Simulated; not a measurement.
For rock-salt MgS, PBE-D4 (PAW) gives:

* **lattice constant a**: 5.171 Å
* **formation enthalpy**: -1.587 eV/atom

What does r²SCAN-D4 (plane waves, PAW) give for the same quantities?


- lattice constant a: 5.184 Å (increases by 0.3 %)
- formation enthalpy: -1.723 eV/atom (moves by -0.136 eV/atom)

For comparison: lattice constant a 5.188 Å (measured, corrected for zero-point motion; as tabulated in Goldzak et al. (2022), arXiv:2208.04865); formation enthalpy -1.79 eV/atom (measured, 298 K, no zero-point or thermal correction; as tabulated in Zhang et al. (2018), doi:10.1038/s41524-018-0065-z).

Changes are worked out from the printed values.

The computed formation enthalpies are static-lattice 0 K values against hcp Mg and α-S. At both PBE-D4 and r²SCAN-D4, a distance in a relaxed elemental reference lies near a switch of the dispersion term, which can move that cell.

Unless a cell is named, each level is at its own relaxed cell (PBE-D4 17.29, r²SCAN-D4 17.41 Å³/atom).

The program's density-functional and Hartree–Fock values are scalar-relativistic unless marked +SOC, with PAW data made under PBE.
